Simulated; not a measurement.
System: 1T (CdI2-type) SnSe2. Method: r²SCAN (PAW).

Run with plane-wave cutoff 500 eV, 12×12×8 k mesh (along the axes of the cell as run), Fermi–Dirac smearing 0.05 eV, scalar-relativistic PAW data made under PBE.

Cell (relaxed at this level):

```xyz
3
Lattice="1.9203 -3.3260 0.0000 1.9203 3.3260 0.0000 0.0000 0.0000 6.5225" Properties=species:S:1:pos:R:3 pbc="T T T"
Sn     0.0000     0.0000     0.0000
Se     1.9203     1.1087     1.5739
Se     1.9203    -1.1087     4.9486
```

Predict the band gap.


- band gap = 1.01 eV (on the SCF k mesh)

Measured, for comparison: band gap 0.98 eV (temperature not stated, no zero-point or thermal correction, indirect, sources range from 0.98 to 1.06; as tabulated in Gonzalez and Oleynik (2016), arXiv:1609.04381).

Note: the cell comes from a level without a dispersion term, which matters for the spacing of layers, chains or molecules; the cell has widely spaced layers and the level no dispersion term, so their spacing and the moduli can rest on weak binding.

Spin–orbit coupling is not included.

Static lattice: no zero-point or thermal effects.

It cost roughly 5 core-minutes of CPU time.

The program is a code for electronic structure.
